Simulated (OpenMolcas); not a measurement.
# SiH3Cl (chlorosilane): a chain of runs, part 3 of 3

OpenMolcas 26.06. The steps go on from the part before.

**6. An energy scan at MC-PDFT[tPBE](2,2)/ANO-RCC-VDZP (DKH2) (run 5)**

step5.inp reads:

```
>>> COPY $CurrDir/step2.RasOrb $Project.RasOrb
>>> ForEach K in (1, 2, 3, 4, 5, 6, 7, 8, 9)
&GATEWAY
Coord=$CurrDir/point$K.xyz
Basis=ANO-RCC-VDZP
Group=NoSym
&SEWARD
&RASSCF
FileOrb=$Project.RasOrb
Spin=1
Nactel=2 0 0
Inactive=16
Ras2=2
OrbListing=Nothing
OrbAppear=Compact
&MCPDFT
KSDFT=T:PBE
>>> EndDo
```

Launch:

```
export MOLCAS_MEM=1860
pymolcas step5.inp > step5.log
```

The log of the run:

```text
--- Start Module: gateway ---

                                              &GATEWAY

                       available to each process: 1.9 GB of memory, 1 thread

++    Symmetry information:
      ---------------------

                    Character Table for C1

                             E
                    a        1  x, y, xy, Rz, z, xz, Ry, yz, Rx, I
--

++    Basis set information:
      ----------------------

      Basis set label: SI.ANO-RCC...4S3P1D.

      Electronic valence basis set:
      ------------------
      Associated Effective Charge  14.000000 au
      Associated Actual Charge     14.000000 au
      Nuclear Model: Point charge

      Shell  nPrim  nBasis  Cartesian Spherical Contaminant
         s      17       4        X
         p      12       3        X
         d       5       1                 X

      Basis set label: CL.ANO-RCC...4S3P1D.

      Electronic valence basis set:
      ------------------
      Associated Effective Charge  17.000000 au
      Associated Actual Charge     17.000000 au
      Nuclear Model: Point charge

      Shell  nPrim  nBasis  Cartesian Spherical Contaminant
         s      17       4        X
         p      12       3        X
         d       5       1                 X

      Basis set label: H.ANO-RCC...2S1P.

      Electronic valence basis set:
      ------------------
      Associated Effective Charge   1.000000 au
      Associated Actual Charge      1.000000 au
      Nuclear Model: Point charge

      Shell  nPrim  nBasis  Cartesian Spherical Contaminant
         s       8       2        X
         p       4       1        X
--

++    Molecular structure info:
      -------------------------

                    ************************************************
                    **** Cartesian Coordinates / bohr, angstrom ****
                    ************************************************

     Center  Label                x              y              z                     x              y              z
        1      SI1             -0.369889      -0.060467       0.150983             -0.195737      -0.031998       0.079897
        2      CL2              3.315644      -1.065991       0.832797              1.754563      -0.564098       0.440697
        3      H3              -1.796941      -0.922753       2.039203             -0.950900      -0.488300       1.079100
        4      H4              -1.168677      -1.202429      -2.275425             -0.618437      -0.636298      -1.204103
        5      H5              -0.518800       2.730280       0.011522             -0.274537       1.444802       0.006097

                    ***************************************
                    *    InterNuclear Distances / bohr    *
                    ***************************************

               1 SI1           2 CL2           3 H3            4 H4            5 H5
    1 SI1      0.000000
    2 CL2      3.880605        0.000000
    3 H3       2.519005        5.254945        0.000000
    4 H4       2.798141        5.457910        4.369091        0.000000
    5 H5       2.798195        5.457941        4.369186        4.595505        0.000000

                    *******************************************
                    *    InterNuclear Distances / angstrom    *
                    *******************************************

               1 SI1           2 CL2           3 H3            4 H4            5 H5
    1 SI1      0.000000
    2 CL2      2.053528        0.000000
    3 H3       1.333000        2.780797        0.000000
    4 H4       1.480713        2.888202        2.312023        0.000000
    5 H5       1.480741        2.888218        2.312074        2.431836        0.000000

                    **************************************
                    *    Valence Bond Angles / degree    *
                    **************************************
                          Atom centers                 Phi
                      3 H3       1 SI1      4 H4       110.40
                      3 H3       1 SI1      5 H5       110.40
                      4 H4       1 SI1      5 H5       110.40
--

            Nuclear Potential Energy             87.03481289 au

--- Stop Module: gateway /rc=_RC_ALL_IS_WELL_ ---

--- Start Module: seward ---

                                              &SEWARD

                       available to each process: 1.9 GB of memory, 1 thread

               SEWARD will generate:
                  Multipole Moment integrals up to order  2
                  Kinetic Energy integrals
                  Nuclear Attraction integrals (point charge)
                  One-Electron Hamiltonian integrals
                  Velocity integrals
                  Relativistic Douglas-Kroll-Hess integrals:
                    - Parametrization         : EXP
                    - DKH order of Hamiltonian: 2
                    - DKH order of Properties : 0
                         - multipole moment operators
                         - electric potential operators
                         - contact operators
                  Orbital angular momentum around (  1.5475  -0.5815   0.5020 )
                  Velocity quadrupole around (  1.5475  -0.5815   0.5020 )
                  Atomic mean-field integrals
                  Two-Electron Repulsion integrals

                   Integrals are discarded if absolute value <: 1.00E-14
                   Integral cutoff threshold is set to       <: 1.00E-16

            Nuclear Potential Energy             87.03481289 au

      Basis set specifications :
      Symmetry species         a
      Basis functions           51

[... 103 lines left out ...]
      Convergence after 12 iterations
[... 12 lines left out ...]
      conf/sym  11     Coeff  Weight
[... 14 lines left out ...]
      RASSCF energy for state  1                   -752.26900238
[... 42 lines left out ...]
      Dipole Moment (debye):
[... 111 lines left out ...]
      Wave function energy weight                0.00
[... 235 lines left out ...]
      Nuclear repulsion energy =   86.33640031
[... 89 lines left out ...]
      printout of CI-coefficients larger than  0.05 for root  1
[... 9 lines left out ...]
      *                                                    Final results                                                     *
[... 19 lines left out ...]
::    RASSCF root number  1 Total energy:   -752.28022771
[... 86 lines left out ...]
      Spin density orbitals for root   1 are written to the SPDORB.1 file
[... 116 lines left out ...]
      Total MCPDFT energy for state   1                                  -753.22957285
[... 250 lines left out ...]
      Convergence after  9 iterations
[... 12 lines left out ...]
      conf/sym  11     Coeff  Weight
[... 14 lines left out ...]
      RASSCF energy for state  1                   -752.27564391
[... 42 lines left out ...]
      Dipole Moment (debye):
[... 111 lines left out ...]
      Wave function energy weight                0.00
[... 233 lines left out ...]
      Nuclear repulsion energy =   85.00896402
[... 89 lines left out ...]
      printout of CI-coefficients larger than  0.05 for root  1
[... 9 lines left out ...]
      *                                                    Final results                                                     *
[... 19 lines left out ...]
::    RASSCF root number  1 Total energy:   -752.25531531
[... 86 lines left out ...]
      Spin density orbitals for root   1 are written to the SPDORB.1 file
[... 116 lines left out ...]
      Total MCPDFT energy for state   1                                  -753.20441913
[... 250 lines left out ...]
      Convergence after  9 iterations
[... 12 lines left out ...]
      conf/sym  11     Coeff  Weight
[... 14 lines left out ...]
      RASSCF energy for state  1                   -752.22200070
[... 42 lines left out ...]
      Dipole Moment (debye):
[... 111 lines left out ...]
      Wave function energy weight                0.00
[... 233 lines left out ...]
      Nuclear repulsion energy =   83.46343471
[... 89 lines left out ...]
      printout of CI-coefficients larger than  0.05 for root  1
[... 9 lines left out ...]
      *                                                    Final results                                                     *
[... 19 lines left out ...]
::    RASSCF root number  1 Total energy:   -752.18652195
[... 86 lines left out ...]
      Spin density orbitals for root   1 are written to the SPDORB.1 file
[... 116 lines left out ...]
      Total MCPDFT energy for state   1                                  -753.13175191
[... 250 lines left out ...]
      Convergence after 10 iterations
[... 12 lines left out ...]
      conf/sym  11     Coeff  Weight
[... 14 lines left out ...]
      RASSCF energy for state  1                   -752.16014470
[... 42 lines left out ...]
      Dipole Moment (debye):
[... 111 lines left out ...]
      Wave function energy weight                0.00
[... 233 lines left out ...]
      Nuclear repulsion energy =   82.05575923
[... 89 lines left out ...]
      printout of CI-coefficients larger than  0.05 for root  1
[... 9 lines left out ...]
      *                                                    Final results                                                     *
[... 19 lines left out ...]
::    RASSCF root number  1 Total energy:   -752.14640642
[... 86 lines left out ...]
      Spin density orbitals for root   1 are written to the SPDORB.1 file
[... 116 lines left out ...]
      Total MCPDFT energy for state   1                                  -753.08398999
[... 250 lines left out ...]
      Convergence after  8 iterations
[... 12 lines left out ...]
      conf/sym  11     Coeff  Weight
[... 14 lines left out ...]
      RASSCF energy for state  1                   -752.14251068
[... 42 lines left out ...]
      Dipole Moment (debye):
[... 17 lines left out ...]
++    Static properties:
      ------------------

      LoProp Charges per center

                   SI1      CL2      H3       H4       H5
      Nuclear     14.0000  17.0000   1.0000   1.0000   1.0000
      Electronic -13.4610 -17.3132  -1.0013  -1.1123  -1.1122

      Total        0.5390  -0.3132  -0.0013  -0.1123  -0.1122
--

      Natural Bond Order analysis for root number:  1

++    Natural Bond Order analysis
      ---------------------------
      Based on LoProp computed density
      -------------------------------------------------------------------------------------
      Atom A       Atom B       Bond Order
      -------------------------------------------------------------------------------------
      NBO located      1.001 non-bonded electrons on atom SI1
      NBO located      1.000 non-bonded electrons on atom SI1
      NBO located      1.000 non-bonded electrons on atom SI1
      NBO located      0.999 non-bonded electrons on atom SI1
      NBO located      0.999 non-bonded electrons on atom SI1
      NBO located      1.013 non-bonded electrons on atom CL2
      NBO located      0.994 non-bonded electrons on atom CL2
      NBO located      0.999 non-bonded electrons on atom CL2
      NBO located      1.000 non-bonded electrons on atom CL2
      NBO located      1.000 non-bonded electrons on atom CL2
      NBO located      1.000 non-bonded electrons on atom CL2
      NBO located      1.000 non-bonded electrons on atom CL2
      The remaining    6.056 electrons are to be considered as diffuse
--

--

      Average orbitals are written to the RASORB file
      Natural orbitals for root   1 are written to the RASORB.1 file
      Spin density orbitals for root   1 are written to the SPDORB.1 file

--- Stop Module: rasscf /rc=_RC_ALL_IS_WELL_ ---

--- Start Module: mcpdft ---

                                              &MCPDFT

                       available to each process: 1.9 GB of memory, 1 thread

 ###############################################################################
 ###    WARNING: Deprecation warning: KSDF should be replaced                ###
 ###    with FUNC keyword                                                    ###
 ###############################################################################

++    Wave function specifications:
      -----------------------------

      Number of closed shell electrons          32
      Number of electrons in active shells       2
      Max number of holes in RAS1 space          0
      Max nr of electrons in RAS3 space          0
      Number of inactive orbitals               16
      Number of active orbitals                  2
      Number of secondary orbitals              33
      Spin quantum number                      0.0
      State symmetry                             1
      Number of CSFs                             3
      Number of RASSCF root(s) available         1
--

++    Orbital specifications:
      -----------------------

      Symmetry species                           1
                                                 a
      Frozen orbitals                            0
      Inactive orbitals                         16
      Active orbitals                            2
      RAS1 orbitals                              0
      RAS2 orbitals                              2
      RAS3 orbitals                              0
      Secondary orbitals                        33
      Deleted orbitals                           0
      Number of basis functions                 51
--

++    MCPDFT specifications:
      ----------------------

      Cholesky decomposition                     Off
      Type of calculation                        MC-PDFT
      On-Top Functional                          T:PBE
      Exchange scaling factor                    1.00
      Correlation scaling factor                 1.00
      Wave function energy weight                0.00
--

      Numerical integration parameters
      --------------------------------
      Radial quadrature type:                         MHL
      Size of radial grid:                            75
      Lebedev angular grid:                           29
      Angular grid pruned with the crowding factor:  3.00E+00
                                 and fading factor:  6.00E+00
      Screening threshold for integral computation:   1.00E-11
      Radial quadrature accuracy:                     1.00E-25
      Maximum batch size:                             128
      AO values are stored on disk

++    DFT functional specifications:
      ------------------------------
      Using Libxc version: 6.2.2
      Please cite the following reference:
      S. Lehtola, C. Steigemann, M. J.T. Oliveira, and M. A.L. Marques.,  SoftwareX 7, 1–5 (2018) doi:10.1016/j.softx.2017.11.002

      * Perdew, Burke & Ernzerhof
        - J. P. Perdew, K. Burke, and M. Ernzerhof.,  Phys. Rev. Lett. 77, 3865 (1996) doi:10.1103/PhysRevLett.77.3865
        - J. P. Perdew, K. Burke, and M. Ernzerhof.,  Phys. Rev. Lett. 78, 1396 (1997) doi:10.1103/PhysRevLett.78.1396
      * Perdew, Burke & Ernzerhof
        - J. P. Perdew, K. Burke, and M. Ernzerhof.,  Phys. Rev. Lett. 77, 3865 (1996) doi:10.1103/PhysRevLett.77.3865
        - J. P. Perdew, K. Burke, and M. Ernzerhof.,  Phys. Rev. Lett. 78, 1396 (1997) doi:10.1103/PhysRevLett.78.1396
--
   File JOBOLD not found -- use JOBIPH.
      The MO-coefficients are taken from the file:
      JOBIPH
 Reference MC-SCF energies taken from JOBIPH

++    MC-PDFT RESULTS, STATE 0001
      ---------------------------

      MCSCF reference energy                                             -752.14251068

      Integrated total density:                                                 34.000
      Integrated alpha density before functional transformation:                17.000
      Integrated  beta density before functional transformation:                17.000
      Integrated alpha density  after functional transformation:                17.982
      Integrated  beta density  after functional transformation:                16.018
      Integrated alpha tau     before functional transformation:                 0.000
      Integrated  beta tau     before functional transformation:                 0.000
      Integrated alpha tau      after functional transformation:                 0.000
      Integrated  beta tau      after functional transformation:                 0.000
      NOTE:
      Densities after transformation are intermediate quantities
      and should not be interpreted as real spin densities

      Exchange energy scaling factor                                          1.000000
      Correlation energy scaling factor                                       1.000000

      Integrated alpha exchange energy                                      -24.780500
      Integrated beta  exchange energy                                      -24.115147
      Integrated  correlation   energy                                       -1.232163

      Nuclear Repulsion energy                                             81.30715598
      CASSCF contribution energy                                         -702.95220808
      On-top energy                                                       -50.12781091

      Total MCPDFT energy for state   1                                  -753.08001900
--

::    MCPDFT root number  1 Total energy:   -753.08001900

--- Stop Module: mcpdft /rc=_RC_ALL_IS_WELL_ ---

>>> END FOREACH

.##################.
.# Happy landing! #.
.##################.

    Timing: Wall=25.99 User=22.05 System=3.84
```

It took 26 s on 1 thread of Intel Xeon 6975P-C (Granite Rapids), shared host; peak memory 0.41 GiB.

The scan, from its lowest point:

```
H3–Si1 (Å)  energy (kJ/mol)
     1.333             28.7
     1.481              0.0
     1.629             12.2
     1.851             66.0
     2.147            156.2
     2.517            256.8
     2.962            337.8
     3.554            382.2
     4.442            392.7
```

**7. What came out**

This closing draws on all 3 parts.

```
                                                         quantity          value
                               run 1, HF/ANO-RCC-MB: total energy  -752.10240 Eh
                              run 1, HF/ANO-RCC-MB: dipole moment         2.29 D
                                run 1, HF/ANO-RCC-MB: HOMO energy      -12.69 eV
                                run 1, HF/ANO-RCC-MB: LUMO energy        3.84 eV
                              run 1, HF/ANO-RCC-MB: HOMO–LUMO gap       16.53 eV
                    run 2, CASSCF(2,2)/ANO-RCC-VDZP: total energy  -752.28023 Eh
  run 2, CASSCF(2,2)/ANO-RCC-VDZP: dipole moment (CASSCF density)         1.58 D
       run 3, CASPT2(2,2)/ANO-RCC-VDZP: lowest energy of the scan  -752.51463 Eh
    run 4, SC-NEVPT2(2,2)/ANO-RCC-VDZP: lowest energy of the scan  -752.51023 Eh
run 5, MC-PDFT[tPBE](2,2)/ANO-RCC-VDZP: lowest energy of the scan  -753.22957 Eh
```

In words: Mulliken charges (run 1, HF/ANO-RCC-MB) run from -0.35 on Cl2 to +0.44 on Si1.
